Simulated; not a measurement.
La2O3 (La2O3 or Ni2Al3 type): measured values beside static-lattice DFT from the program (plane waves, PAW), each functional on its own relaxed cell.

Basis and source of the measured values:
- a, B₀: room temperature; 300 K; as given in Juan A. Santana, Jaron T. Krogel, Paul R. C. Kent et al., The Journal of Chemical Physics (2016), arXiv:1608.06321
- c: temperature not stated; as given in arXiv:1107.4261
- gap: optical gap; temperature not stated; phase assumed; as given in arXiv:1208.0503
- ΔH_f: room temperature; 298 K; as given in Yubo Zhang, Daniil A. Kitchaev, Julia Yang et al., npj Computational Materials (2018), doi:10.1038/s41524-018-0065-z

| quantity | measured | HSE06 | PBE | r²SCAN |
|---|---|---|---|---|
| a (Å) | 3.934 | 3.919 | 3.940 | 3.935 |
| c (Å) | 6.130 | 6.138 | 6.188 | 6.126 |
| B₀ (GPa) | 113 | 117 | 108 | 116 |
| gap (eV) | 5.50 | 5.28 | 3.83 | 4.23 |
| ΔH_f (eV/atom) | -3.72 | – | -3.38 | -3.66 |
| gap with spin–orbit coupling (eV) | 5.50 | – | 3.82 | 4.21 |

Where the basis is not the static lattice, differences also hold thermal and zero-point effects, which the calculations leave out.

All cells were relaxed under the symmetry of their starts (and spin orders); stability against distortions was not tested throughout. Spin–orbit coupling is left out wherever it is not named.

Potentials: the later of the program's two PAW sets.

The program is a plane-wave DFT code.

Formation energies count from the lowest solids of the elements computed at the same level, not from gases.
